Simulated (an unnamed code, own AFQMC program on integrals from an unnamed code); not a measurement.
**CH₂Si (singlet): quantum Monte Carlo beside coupled cluster at distance Si1–C2 = 1.569 Å, cc-pVDZ**

How near does AFQMC come to the top of the ladder for CH₂Si (singlet)?

The runs use the unnamed code, Gaussian basis, and an in-house AFQMC program on its integrals; all values are calculated; cc-pVDZ, frozen cores.

To be run: PBE (unrestricted); r2SCAN (unrestricted); PBE0 (unrestricted); B3LYP (unrestricted); wB97M-V (unrestricted); B2PLYP (unrestricted); CCSD(T) on RHF; CCSDT(Q) on RHF; Phaseless AFQMC, CISD trial on RHF; Phaseless AFQMC, single-determinant trial on RHF; Free-projection AFQMC, CISD trial on RHF; Phaseless AFQMC, CISD trial on RHF; Phaseless AFQMC, CISD trial on RHF; UHF; CCSD(T) on UHF; CCSDT(Q) on UHF; Phaseless AFQMC, CISD trial on UHF; Phaseless AFQMC, single-determinant trial on UHF; Free-projection AFQMC, CISD trial on UHF; Phaseless AFQMC, CISD trial on UHF; Phaseless AFQMC, CISD trial on UHF.

9 further runs of the same task are left out: 1 for a known fault of the program, 8 that didn't finish.

**1. The geometry**

The geometry derives from a PBE0/def2-TZVP stationary point (not a proven minimum). One bond is set to the value named and the two fragments are kept rigid.

4 atoms, charge 0, spin multiplicity 1.

Atoms are counted from 1 here; the program's logs count them from 0.

Bond lengths: Si1–C2 1.569 Å, Si1–H3 1.482 Å, Si1–H4 1.482 Å. Angles: C2–Si1–H3 120.9°, C2–Si1–H4 120.9°, H3–Si1–H4 118.2°.

**2. PBE (unrestricted)**

Contents of in.yaml:

```yaml
crystal:
  periodic: [false, false, false]
  atoms:
    - {symbol: Si, position_ang: [0.000000, 0.000000, 0.411035]}
    - {symbol: C, position_ang: [0.000000, 0.000000, -1.157965]}
    - {symbol: H, position_ang: [0.000000, 1.271280, 1.172615]}
    - {symbol: H, position_ang: [0.000000, -1.271280, 1.172615]}
basis:
  gaussian: {orbitals: cc-pVDZ}
magnetization: {spin_polarized: true, initial_magnetization: 0}
hamiltonian: {xc: {name: PBE}}
output: {orbitals: {seedname: orbitals}}
```

Started as:

```sh
$ dft run in.yaml --threads 1 --pin off --events-out ev --progress --plain --max-ram 1382MiB
```

Log (excerpt; [...] marks lines left out):

```text
Functional definition: PBE
  name "PBE"
  cite "Perdew, Burke & Ernzerhof, Phys. Rev. Lett. 77, 3865 (1996) doi:10.1103/PhysRevLett.77.3865"
  parent pbe
[...]
534 factors; their error is unknown
[...]
mean field -8934.55376015 eV, -328.3387946275 hartree, gradient 1.9e-5 eV, S^2 0.715703; 14 other end points of the search recorded, 0 dependent functions left out
reference -8934.55378604 eV, -328.3387955787 hartree; 11, 11 occupied and 31, 31 virtual orbitals, 534 factors
Total energy: -8934.55378604 eV, -328.3387955787 hartree
```

Wall time 6.5 s (1 thread of Arm Neoverse V1, shared host).

From the report: ⟨S²⟩ of the determinant 0.716 (pure singlet: 0.00). The determinant is far from a pure spin state, so its energy mixes those of several spin states (harmless only where they are near-degenerate, as at dissociation).

**3. r2SCAN (unrestricted)**

in.yaml, as its differences from that of step 2:

```diff
@@ -10,3 +10,2 @@
 magnetization: {spin_polarized: true, initial_magnetization: 0}
-hamiltonian: {xc: {name: PBE}}
-output: {orbitals: {seedname: orbitals}}
+hamiltonian: {xc: {name: r2SCAN}}
```

Same command.

Log (excerpt; [...] marks lines left out):

```text
Functional definition: r2SCAN
  name "r2SCAN"
  cite "Furness, Kaplan, Ning, Perdew & Sun, J. Phys. Chem. Lett. 11, 8208 (2020) doi:10.1021/acs.jpclett.0c02405"
  cite "Furness, Kaplan, Ning, Perdew & Sun, J. Phys. Chem. Lett. 11, 9248 (2020) doi:10.1021/acs.jpclett.0c03077"
  parent r2scan
[...]
534 factors; their error is unknown
[...]
mean field -8938.82957516 eV, -328.4959279309 hartree, gradient 2.6e-5 eV, S^2 0.795505; 12 other end points of the search recorded, 0 dependent functions left out
reference -8938.82958336 eV, -328.4959282320 hartree; 11, 11 occupied and 31, 31 virtual orbitals, 534 factors
Total energy: -8938.82958336 eV, -328.4959282320 hartree
```

It took 18 s on 1 thread of Arm Neoverse V1, shared host.

From the report: ⟨S²⟩ of the determinant 0.796 (pure singlet: 0.00). The determinant is far from a pure spin state, so its energy mixes those of several spin states (harmless only where they are near-degenerate, as at dissociation).

**4. PBE0 (unrestricted)**

in.yaml, as its differences from that of step 3:

```diff
@@ -10,2 +10,3 @@
 magnetization: {spin_polarized: true, initial_magnetization: 0}
-hamiltonian: {xc: {name: r2SCAN}}
+hamiltonian: {xc: {name: PBE0}}
+output: {orbitals: {seedname: orbitals}}
```

The command is unchanged.

Log (excerpt; [...] marks lines left out):

```text
Functional definition: PBE0
  name "PBE0"
  cite "Adamo & Barone, J. Chem. Phys. 110, 6158 (1999) doi:10.1063/1.478522"
  cite "Perdew, Burke & Ernzerhof, Phys. Rev. Lett. 77, 3865 (1996) doi:10.1103/PhysRevLett.77.3865"
  parent pbe
[...]
402 factors; integrals over basis functions are off by at most 1.1e-3 eV
[...]
mean field -8935.43591326 eV, -328.3712131561 hartree, gradient 2.7e-5 eV, S^2 0.739510; 7 other end points of the search recorded, 0 dependent functions left out
reference -8935.43593268 eV, -328.3712138701 hartree; 11, 11 occupied and 31, 31 virtual orbitals, 402 factors
Total energy: -8935.43593268 eV, -328.3712138701 hartree
```

It took 3.5 s on 1 thread of Arm Neoverse V1, shared host.

From the report: ⟨S²⟩ of the determinant 0.740 (pure singlet: 0.00). The determinant is far from a pure spin state, so its energy mixes those of several spin states (harmless only where they are near-degenerate, as at dissociation).

**5. B3LYP (unrestricted)**

in.yaml, as its differences from that of step 4:

```diff
@@ -10,3 +10,2 @@
 magnetization: {spin_polarized: true, initial_magnetization: 0}
-hamiltonian: {xc: {name: PBE0}}
-output: {orbitals: {seedname: orbitals}}
+hamiltonian: {xc: {name: B3LYP}}
```

Launched as before.

Log (excerpt; [...] marks lines left out):

```text
Functional definition: B3LYP
  name "B3LYP"
  cite "Stephens, Devlin, Chabalowski & Frisch, J. Phys. Chem. 98, 11623 (1994) doi:10.1021/j100096a001"
  cite "Becke, Phys. Rev. A 38, 3098 (1988) doi:10.1103/PhysRevA.38.3098"
  cite "Lee, Yang & Parr, Phys. Rev. B 37, 785 (1988) doi:10.1103/PhysRevB.37.785"
  cite "Vosko, Wilk & Nusair, Can. J. Phys. 58, 1200 (1980) doi:10.1139/p80-159"
[...]
402 factors; integrals over basis functions are off by at most 1.1e-3 eV
[...]
mean field -8940.80868316 eV, -328.5686588082 hartree, gradient 3.8e-5 eV, S^2 0.675070; 7 other end points of the search recorded, 0 dependent functions left out
reference -8940.80886886 eV, -328.5686656328 hartree; 11, 11 occupied and 31, 31 virtual orbitals, 402 factors
Total energy: -8940.80886886 eV, -328.5686656328 hartree
```

It took 3.5 s on 1 thread of Arm Neoverse V1, shared host.

From the report: ⟨S²⟩ of the determinant 0.675 (pure singlet: 0.00). The determinant is far from a pure spin state, so its energy mixes those of several spin states (harmless only where they are near-degenerate, as at dissociation).

**6. wB97M-V (unrestricted)**

in.yaml, as its differences from that of step 5:

```diff
@@ -10,2 +10,3 @@
 magnetization: {spin_polarized: true, initial_magnetization: 0}
-hamiltonian: {xc: {name: B3LYP}}
+hamiltonian: {xc: {name: wB97M-V}}
+output: {orbitals: {seedname: orbitals}}
```

Same command.

Log (excerpt; [...] marks lines left out):

```text
Functional definition: wB97M-V
  name "wB97M-V"
  cite "Mardirossian & Head-Gordon, J. Chem. Phys. 144, 214110 (2016) doi:10.1063/1.4952647"
  cite "Becke, J. Chem. Phys. 107, 8554 (1997) doi:10.1063/1.475007"
  cite "Vydrov & Van Voorhis, J. Chem. Phys. 133, 244103 (2010) doi:10.1063/1.3521275"
  # Of w^i u^j: cxij and so on, Table III.
[...]
  gx(w, u) = 1 - cx + cx01*u + cx10*w
[...]
402 factors; integrals over basis functions are off by at most 1.1e-3 eV
142 factors; integrals over basis functions are off by at most 7.4e-6 eV
[...]
mean field -8938.92844336 eV, -328.4995612701 hartree, gradient 2.1e-5 eV, S^2 0.479396; 6 other end points of the search recorded, 0 dependent functions left out
reference -8938.92847491 eV, -328.4995624297 hartree; 11, 11 occupied and 31, 31 virtual orbitals, 402 factors
Total energy: -8938.92847491 eV, -328.4995624297 hartree
```

It took 13 s on 1 thread of Arm Neoverse V1, shared host.

From the report: ⟨S²⟩ of the determinant 0.479 (pure singlet: 0.00).

**7. B2PLYP (unrestricted)**

in.yaml, as its differences from that of step 6:

```diff
@@ -10,3 +10,3 @@
 magnetization: {spin_polarized: true, initial_magnetization: 0}
-hamiltonian: {xc: {name: wB97M-V}}
-output: {orbitals: {seedname: orbitals}}
+hamiltonian: {xc: {name: B2PLYP}}
+correlation: {electrons: outside_noble_gas}
```

Same command.

Log (excerpt; [...] marks lines left out):

```text
Functional definition: B2PLYP
  name "B2PLYP"
  cite "Grimme, J. Chem. Phys. 124, 034108 (2006) doi:10.1063/1.2148954"
  cite "Becke, Phys. Rev. A 38, 3098 (1988) doi:10.1103/PhysRevA.38.3098"
  cite "Lee, Yang & Parr, Phys. Rev. B 37, 785 (1988) doi:10.1103/PhysRevB.37.785"
[...]
402 factors; integrals over basis functions are off by at most 1.1e-3 eV
[...]
mean field -8933.80392689 eV, -328.3112387634 hartree, gradient 9.5e-6 eV, S^2 0.730991; 10 other end points of the search recorded, 0 dependent functions left out
6 core orbitals not correlated: weight in the atoms' cores, before any rotation towards them, 1.000 or more for the frozen orbitals, at most 0.000 for the correlated occupied ones
reference -8933.80404555 eV, -328.3112431240 hartree; 5, 5 occupied and 31, 31 virtual orbitals, 402 factors
second order -6.20882417 eV of doubles, -0.00000000 eV of singles
Total energy: -8935.48042807 eV, -328.3728490455 hartree
```

It took 4.7 s on 1 thread of Arm Neoverse V1, shared host.

From the report: ⟨S²⟩ of the determinant 0.731 (pure singlet: 0.00). The determinant is far from a pure spin state, so its energy mixes those of several spin states (harmless only where they are near-degenerate, as at dissociation).

**8. CCSD(T) on RHF**

in.yaml, as its differences from that of step 7:

```diff
@@ -9,4 +9,3 @@
   gaussian: {orbitals: cc-pVDZ}
-magnetization: {spin_polarized: true, initial_magnetization: 0}
-hamiltonian: {xc: {name: B2PLYP}}
-correlation: {electrons: outside_noble_gas}
+magnetization: {spin_polarized: false}
+correlation: {method: ccsd_t, electrons: outside_noble_gas, hamiltonian_folder: ham}
```

The command is unchanged.

Log (excerpt; [...] marks lines left out):

```text
Functional definition: HF
  name "HF"
  cite "Fock, Z. Phys. 61, 126 (1930) doi:10.1007/BF01340294"
  parent pbe
[...]
402 factors; integrals over basis functions are off by at most 1.1e-3 eV
[...]
mean field -8917.61879354 eV, -327.7164460833 hartree, gradient 2.0e-6 eV, S^2 0.000000; 1 other end points of the search recorded, 0 dependent functions left out; unrestricted orbitals would lower it
[...]
reference -8917.61879354 eV, -327.7164460833 hartree; 5, 5 occupied and 31, 31 virtual orbitals, 402 factors
second order -5.16179378 eV of doubles, -0.00000000 eV of singles
cycle   1  -6.30896553 eV  change   -1.2e-3 eV  update   2.2e-3
[...]
cycle   8  -6.31145552 eV  change    9.6e-6 eV  update   5.0e-6
perturbative correction -0.24132650 eV, -0.0088685852 hartree
Total energy: -8924.17157556 eV, -327.9572563810 hartree
```

It took 0.72 s on 1 thread of Arm Neoverse V1, shared host.

From the report: correlation -6.5528 eV; T1 0.024; largest double amplitude 0.13.

This run also writes the integrals to the folder ham.

**9. CCSDT(Q) on RHF**

in.yaml, as its differences from that of step 8:

```diff
@@ -10,2 +10,2 @@
 magnetization: {spin_polarized: false}
-correlation: {method: ccsd_t, electrons: outside_noble_gas, hamiltonian_folder: ham}
+correlation: {method: ccsdt_q, electrons: outside_noble_gas}
```

Launched as before.

Log (excerpt; [...] marks lines left out):

```text
Functional definition: HF
  name "HF"
  cite "Fock, Z. Phys. 61, 126 (1930) doi:10.1007/BF01340294"
  parent pbe
[...]
792 factors; integrals over basis functions are off by at most 2.5e-7 eV
[...]
mean field -8917.61886283 eV, -327.7164486298 hartree, gradient 2.2e-6 eV, S^2 0.000000; 1 other end points of the search recorded, 0 dependent functions left out; unrestricted orbitals would lower it
[...]
reference -8917.61886283 eV, -327.7164486298 hartree; 5, 5 occupied and 31, 31 virtual orbitals, 792 factors
second order -5.16183295 eV of doubles, -0.00000000 eV of singles
cycle   1  -5.88129353 eV  change   -7.2e-1 eV  update   9.5e-2
[...]
cycle  25  -6.59712427 eV  change   -5.4e-7 eV  update   2.5e-7
perturbative correction -0.02019740 eV, -0.0007422407 hartree
Total energy: -8924.23618450 eV, -327.9596307159 hartree
```

Run time: 4.9 s. Hardware: 1 thread of Arm Neoverse V1, shared host.

From the report: correlation -6.6173 eV; T1 0.026; largest double amplitude 0.15.

**10. Phaseless AFQMC, CISD trial on RHF**

It reads the integrals that the CCSD(T) run on this determinant wrote.

Started as:

```sh
$ afqmc ham --method phaseless --trial cisd --walkers 70 --populations 1 --least-time 40 --time-step 0.005 --steps-per-block 50 --equilibration-blocks 28 --max-blocks 300 --target-error 0.00038 --factor-cut 1e-05 --seed 7135 --release-times 0.24,0.51,0.99,1.62,2.4 --release-step 0.03 --release-every 4 --taylor-order 6
```

Log:

```text
orbitals 36  electrons 5 5  factors 271 of 402
reference energy -327.71644608 Eh
CCSD correlation -0.23194155 Eh in 13 cycles, weight of the determinant in the CISD state 0.8504
energy of the start -327.948388 Eh
 block  time / (1/Eh)  mean weight  energy / Eh
     1     0.250  1.0001  -327.944747
     2     0.500  0.9985  -327.945716
     3     0.750  1.0001  -327.949722
     4     1.000  1.0000  -327.951458
     5     1.250  0.9982  -327.951771
     6     1.500  0.9998  -327.952164
     7     1.750  0.9991  -327.953082
     8     2.000  0.9995  -327.954559
     9     2.250  0.9978  -327.951758
    10     2.500  1.0001  -327.957032
    17     4.250  1.0008  -327.961027
    25     6.250  0.9992  -327.958932
    33     8.250  1.0000  -327.961079
    41    10.250  1.0013  -327.961147
    49    12.250  0.9985  -327.952742
    57    14.250  1.0013  -327.967409
    65    16.250  0.9988  -327.957292
    73    18.250  1.0004  -327.959612
    81    20.250  0.9986  -327.953898
    89    22.250  1.0005  -327.959516
    97    24.250  1.0002  -327.954807
   105    26.250  1.0008  -327.967749
   113    28.250  0.9996  -327.962679
   121    30.250  1.0027  -327.960860
   129    32.250  1.0035  -327.960684
   137    34.250  0.9980  -327.960004
   145    36.250  0.9991  -327.961470
   153    38.250  1.0004  -327.954490
   161    40.250  0.9998  -327.959820
   169    42.250  1.0012  -327.956403
   177    44.250  0.9987  -327.958629
   185    46.250  1.0002  -327.955906
   193    48.250  0.9992  -327.949407
   201    50.250  1.0006  -327.957826
   209    52.250  1.0006  -327.957205
   217    54.250  0.9996  -327.956962
   225    56.250  1.0005  -327.959786
   233    58.250  1.0006  -327.959745
   241    60.250  1.0004  -327.963039
   249    62.250  1.0005  -327.957971
   257    64.250  1.0013  -327.961231
   265    66.250  1.0001  -327.957335
   273    68.250  0.9982  -327.966892
   281    70.250  1.0004  -327.965070
   289    72.250  0.9998  -327.963472
   297    74.250  1.0019  -327.959374
   305    76.250  0.9987  -327.956496
   313    78.250  1.0006  -327.965656
   321    80.250  0.9991  -327.961221
blocks merged  error / Eh  count
     1  0.000304  300
     2  0.000364  150
     4  0.000424  75
     8  0.000531  37
    16  0.000640  18
    32  0.000827  9
released: time / (1/Eh)  energy / Eh  error  mean overlap
  0.24  -327.959522  0.000768  0.9975
  0.51  -327.960147  0.000811  1.0056
  0.99  -327.960054  0.000964  1.0056
  1.62  -327.959883  0.000979  1.0269
  2.40  -327.960484  0.000865  1.0248
energy -327.959288 +/- 0.000640 Eh
```

Energy -8924.2269 ± 0.0174 eV. Caveats: constraint bias not in the error; error above the target. The error still grows with block length (0.0144 to 0.0225 eV), so the bar may be too small.

**11. Phaseless AFQMC, single-determinant trial on RHF**

It reads the integrals that the CCSD(T) run on this determinant wrote.

Started as:

```sh
$ afqmc ham --method phaseless --trial hf --walkers 140 --populations 1 --least-time 40 --time-step 0.005 --steps-per-block 20 --equilibration-blocks 112 --max-blocks 600 --target-error 0.00114 --factor-cut 1e-05 --seed 162 --taylor-order 6
```

Log:

```text
orbitals 36  electrons 5 5  factors 271 of 402
reference energy -327.71644608 Eh
CCSD correlation -0.23194155 Eh in 13 cycles, weight of the determinant in the CISD state 0.8504
energy of the start -327.716446 Eh
 block  time / (1/Eh)  mean weight  energy / Eh
     1     0.100  1.0010  -327.759098
     2     0.200  1.0001  -327.789282
     3     0.300  1.0004  -327.810942
     4     0.400  1.0015  -327.831269
     5     0.500  1.0016  -327.859805
     6     0.600  1.0012  -327.881064
     7     0.700  1.0020  -327.883291
     8     0.800  1.0013  -327.888332
     9     0.900  1.0011  -327.899430
    10     1.000  1.0013  -327.898149
    18     1.800  1.0009  -327.939531
    35     3.500  1.0013  -327.977865
    52     5.200  1.0001  -327.971252
    69     6.900  1.0013  -327.968790
    86     8.600  0.9995  -327.965922
   103    10.300  0.9988  -327.956378
   120    12.000  1.0001  -327.947327
   137    13.700  1.0002  -327.955671
   154    15.400  1.0009  -327.960276
   171    17.100  1.0010  -327.961172
   188    18.800  1.0016  -327.964729
   205    20.500  1.0004  -327.931108
   222    22.200  1.0018  -327.978024
   239    23.900  0.9991  -327.964895
   256    25.600  1.0010  -327.994751
   273    27.300  0.9987  -327.959242
   290    29.000  0.9985  -327.983587
   307    30.700  0.9989  -327.978609
   324    32.400  0.9983  -327.946316
   341    34.100  1.0008  -327.960708
   358    35.800  1.0005  -327.946641
   375    37.500  0.9990  -327.946645
   392    39.200  0.9998  -327.957352
   409    40.900  1.0014  -327.958949
   426    42.600  0.9985  -327.957427
   443    44.300  1.0008  -327.971790
   460    46.000  0.9997  -327.939804
   477    47.700  0.9995  -327.952715
   494    49.400  1.0017  -327.967515
   511    51.100  0.9992  -327.984705
   528    52.800  0.9983  -327.952320
   545    54.500  1.0013  -327.978724
   562    56.200  1.0015  -327.963582
   579    57.900  1.0001  -327.956236
   596    59.600  1.0002  -327.947261
   613    61.300  1.0020  -327.948988
   630    63.000  0.9989  -327.944090
   647    64.700  0.9991  -327.982932
   664    66.400  1.0001  -327.958829
   681    68.100  0.9984  -327.975606
   698    69.800  0.9998  -327.959040
blocks merged  error / Eh  count
     1  0.000785  600
     2  0.000992  300
     4  0.001259  150
     8  0.001547  75
    16  0.001826  37
    32  0.001885  18
    64  0.001862  9
energy -327.961225 +/- 0.001885 Eh
```

Energy -8924.2796 ± 0.0513 eV. Caveats: constraint bias not in the error; error above the target.

**12. Free-projection AFQMC, CISD trial on RHF**

It reads the integrals that the CCSD(T) run on this determinant wrote.

Started as:

```sh
$ afqmc ham --method free --trial cisd --walkers 70 --time-step 0.03 --max-blocks 80 --target-error 0.00038 --factor-cut 1e-05 --seed 2232 --times 0,0.21,0.42,0.81,1.2,1.8,2.4,3 --taylor-order 8
```

Log:

```text
orbitals 36  electrons 5 5  factors 271 of 402
reference energy -327.71644608 Eh
CCSD correlation -0.23194155 Eh in 13 cycles, weight of the determinant in the CISD state 0.8504
repeat  energy at the last time / Eh  error
    10  -327.960905  0.001087
    20  -327.959248  0.000950
    30  -327.958965  0.000766
    40  -327.959760  0.000719
    50  -327.959353  0.000660
    60  -327.959563  0.000657
    70  -327.959631  0.000629
    80  -327.959746  0.000616
time / (1/Eh)  energy / Eh  error  mean overlap
  0.00  -327.948342  0.000315  1.1744
  0.21  -327.952302  0.000297  1.1686
  0.42  -327.954689  0.000284  1.1698
  0.81  -327.956860  0.000344  1.1721
  1.20  -327.958030  0.000373  1.1770
  1.80  -327.958977  0.000450  1.1934
  2.40  -327.959148  0.000562  1.2121
  3.00  -327.959746  0.000616  1.1938
energy -327.959746 +/- 0.000616 Eh
```

Hardware: 1 thread of Arm Neoverse V1, shared host.

Energy -8924.2393 ± 0.0168 eV. Caveats: remainder of the start not in the error; error above the target.

(Part 1 of 3 ends here.)
